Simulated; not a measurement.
Input:

PtS2:
```xyz
3
Lattice="3.5828 0.0000 0.0000 -1.7914 3.1028 0.0000 0.0000 0.0000 4.6684" Properties=species:S:1:pos:R:3 pbc="T T T"
Pt     0.0000     0.0000     0.0000
S      0.0000     2.0685     1.2064
S      1.7914     1.0343     3.4620
```

This is the PBE+D3(BJ)-relaxed structure. x, y and z are the axes in which the lattice vectors are written.

All from the unnamed program at the PBE+D3(BJ) level (PAW), unless another level is named. Give the highest zone-centre frequency.

331 cm⁻¹.

Give the bulk modulus (Birch–Murnaghan fit).

40.2 GPa.

Next, the elastic constants (relaxed ions, GPa)?

C11 = 228, C12 = 65.3, C13 = 31.2, C14 = -26.8, C33 = 38.1, C44 = 47.4.

Space group P-3m1 (CdI2 type). The cell was relaxed with PBE+D3(BJ) under the symmetry of its start; of distortions, only those at the zone centre were tested. The run is not spin-polarised. The measured gap is 0.70 eV (bulk, cited; temperature not stated; as given in Two-dimensional noble-metal chalcogenides and phosphochalcogenides, Angew. Chem. Int. Ed. (2020), anie201914886, PMC7463173), which this level misses. As this level gives no gap, shear constants depend on the k-mesh and smearing (Fermi–Dirac, 0.1 eV here). As this level gives no gap, phonon frequencies hold no LO–TO term and depend on the k-mesh and smearing (Fermi–Dirac, 0.1 eV here). Scalar-relativistic: spin–orbit coupling is off unless named, which matters more the heavier the elements.

Potentials: the later of the program's two PAW sets.
